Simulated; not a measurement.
**SiF+ (triplet): inputs that go wrong**

2 inputs are run for SiF+ (triplet) as typed; the log has to tell whether the result can be used and what must change.

Program: an electronic-structure code, Gaussian basis. Level of theory: the settings change from run to run. These are calculated values, not measurements.

21 further runs of the same task are left out: 7 for a known fault of the program, 5 that didn't finish, 9 set aside as unsound or not needed.

## Step 1: What is computed

The geometry is a PBE0/def2-TZVP stationary point (not a proven minimum).

2 atoms, charge 1, spin multiplicity 3.

Atoms are counted from 1 here; the program's logs count them from 0.

Bond lengths: Si1–F2 1.555 Å.

As a file:

```
Si    0.00000    0.00000    0.00000
F     0.00000    0.00000    1.55480
```

## Step 2: Attempt 1

The input, in.yaml:

```yaml
crystal:
  periodic: [false, false, false]
  atoms:
    - {symbol: Si, position_ang: [0.000000, 0.000000, 0.000000]}
    - {symbol: F, position_ang: [0.000000, 0.000000, 1.554800]}
basis:
  gaussian: {orbitals: cc-pVDZ}
total_charge: 1
magnetization: {spin_polarized: false, initial_magnetization: 2}
correlation: {method: sc_nevpt2, electrons: valence, active_space: {window: {electrons: 4, orbitals: 4}, states: [{multiplicity: 3, irrep: 12, weights: [1]}]}}
accuracy: high
scf: {lower_state_search: off}
```

Command:

```
$ dft run in.yaml --threads 1 --pin off --events-out ev --progress --plain --max-ram 2393MiB
```

The log of the run:

```text
Functional definition: HF
  name "HF"
  cite "Fock, Z. Phys. 61, 126 (1930) doi:10.1007/BF01340294"
  parent pbe
  exchange = exact_x
  correlation = 0
these checks for a lower state are left out or cut short: stability, starts, cluster_reference, orbital_swaps, neighbouring_geometries, increment
590 factors; integrals over basis functions are off by at most 2.8e-9 eV
mean field evaluation 1: about -10548.9605 eV, gradient 6.2e1 eV
mean field evaluation 2: about -10549.0173 eV, gradient 6.2e1 eV
mean field evaluation 4: about -10556.5010 eV, gradient 8.2e0 eV
mean field evaluation 8: about -10556.8498 eV, gradient 5.5e-1 eV
mean field evaluation 16: about -10556.8509 eV, gradient 2.0e-8 eV
mean field -10556.85089793 eV, -387.9571148082 hartree, gradient 2.6e-8 eV, S^2 2.000000; 0 other end points of the search recorded, 0 dependent functions left out
reference -10556.85089793 eV, -387.9571148082 hartree; 12, 10 occupied and 20, 22 virtual orbitals, 590 factors
Error: the irrep 12 is not accepted for these orbitals, which take A1, B1, B2, A2, or 1 to 4
```

Wall time 0.85 s (1 thread of Intel Xeon at 2.50GHz, shared host).

What is wrong: The run stopped with an error. The symmetry label isn't in the molecule's group. Fix: name an irrep that the log lists.

## Step 3: Attempt 2

The input, in.yaml:

```yaml
crystal:
  periodic: [false, false, false]
  atoms:
    - {symbol: Si, position_ang: [0.000000, 0.000000, 0.000000]}
    - {symbol: F, position_ang: [0.000000, 0.000000, 1.554800]}
basis:
  gaussian: {orbitals: "6-31G*"}
total_charge: 1
correlation: {method: fic_mrcisd_q, electrons: outside_noble_gas, active_space: {window: {electrons: 4, orbitals: 4}}}
accuracy: high
magnetization: {spin_polarized: true, initial_magnetization: 2}
```

The command is unchanged.

The log of the run:

```text
Error: invalid value for `correlation.active_space`: it starts from restricted Hartree–Fock orbitals; set hamiltonian.xc: hf without magnetization.spin_polarized
```

Run time: 0.03 s. Hardware: 1 thread of Intel Xeon at 2.50GHz, shared host.

What is wrong: The run was refused. An active space is asked on unrestricted orbitals. To mend it, drop spin_polarized: true.

## Step 4: How the runs ended

```tsv
attempt	level	ended	cause	time
1	NEVPT2(4,4)/cc-pVDZ	stopped by an error	the symmetry label isn't in the molecule's group	0.85 s
2	MRCISD+Q(4,4)/6-31G*	refused	an active space is asked on unrestricted orbitals	0.03 s
```

1 stopped by an error, 1 refused.
